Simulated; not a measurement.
Rock-salt KBr, relaxed (plane waves) with several semilocal functionals. Each gives its own volume and its own elastic constant C11:

```csv
level,V0 (Å³/atom),elastic constant C11 (GPa),ln V0,ln C11
LDA,32.342,50.19,3.4764,3.9158
r²SCAN,36.081,38.63,3.5858,3.6540
PBE,37.678,30.30,3.6291,3.4111
```

Task: Fit a straight line to ln C11 against ln V0. What does it predict for PBEsol, whose volume is 35.112 Å³/atom?

Result: With x = ln V0 and y = ln C11: means 3.56377 and 3.66030; Σ(Δx Δy) = -0.03874, Σ(Δx²) = 0.01239, so the slope is -3.13. At x = 3.5585 the line gives y = 3.66030 + (-3.13) × (3.5585 − 3.56377) = 3.6768, or 39.52 GPa. The run with PBEsol gives 36.71 GPa, -7.1 % from the line. The rows used scatter about it by up to 6.5 %, while the largest value lies 66 % above the smallest.

Measured: 34.8 GPa (measured, temperature not stated, no zero-point or thermal correction; as tabulated in Oses et al. (2018), arXiv:1811.08464).

The program's density-functional and Hartree–Fock values are scalar-relativistic unless marked +SOC, with PAW data made under PBE.

The program is an electronic-structure code.
